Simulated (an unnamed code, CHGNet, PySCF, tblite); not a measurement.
# Ladder of methods for the lattice constant a of diamond-structure Si

Reference value: 5.421 Å (measured, static lattice: zero-point anharmonic expansion removed; as tabulated in Mejia-Rodriguez and Trickey (2018), arXiv:1807.09216).

```csv
level (code),value (Å)
GFN1-xTB (tblite),5.603
CHGNet 0.3.0,5.461
LDA (unnamed code),5.402
PBE (unnamed code),5.470
rVV10 (unnamed code),?
r²SCAN (unnamed code),?
PBE0-D3(BJ) (unnamed code),5.389
r²SCANh (unnamed code),?
Hartree–Fock (unnamed code),5.506
MP2 (PySCF),5.389 ± 0.02
CCSD(T) (PySCF),5.419 ± 0.02
```

Question: Some entries are withheld; supply them.

Answer: 
- rVV10 (unnamed code), value (Å): 5.485
- r²SCAN (unnamed code), value (Å): 5.444
- r²SCANh (unnamed code), value (Å): 5.437

Errors against the reference: GFN1-xTB +3.36 %, CHGNet 0.3.0 +0.74 %, LDA -0.35 %, PBE +0.90 %, rVV10 +1.18 %, r²SCAN +0.42 %, PBE0-D3(BJ) -0.59 %, r²SCANh +0.30 %, Hartree–Fock +1.57 %, MP2 -0.59 %, CCSD(T) -0.04 %.

Once the reference is moved by up to 0.11 % (a margin picked here for doubts on the reference and the settings) and values within 0.10 % count as equal, the nearest by central values can be CCSD(T) (-0.04 %) or r²SCANh (+0.30 %). The ± 0.02 Å bars on MP2 and CCSD(T) are left out of this; they are wide enough that LDA or MP2 could also be the nearest. Farthest off among them: GFN1-xTB (+3.36 %). Within 2 %: CHGNet 0.3.0, LDA, PBE, rVV10, r²SCAN, PBE0-D3(BJ), r²SCANh, Hartree–Fock, MP2, CCSD(T).

A ± on a computed value is a rough bar: the spread of its extrapolation, a floor set from checks against published values, or a statistical error. GFN1-xTB: the method was fitted mainly to molecules. GFN1-xTB: the run uses a supercell at the zone centre in place of a k mesh. Cutoffs and k meshes differ between the levels. The unnamed code's density-functional and Hartree–Fock values are scalar-relativistic unless marked +SOC, with PAW data made under PBE.

Machine-learned potentials (CHGNet 0.3.0) are trained on DFT data: a solid inside that data is no test of them.

Differences are worked out from the printed values.
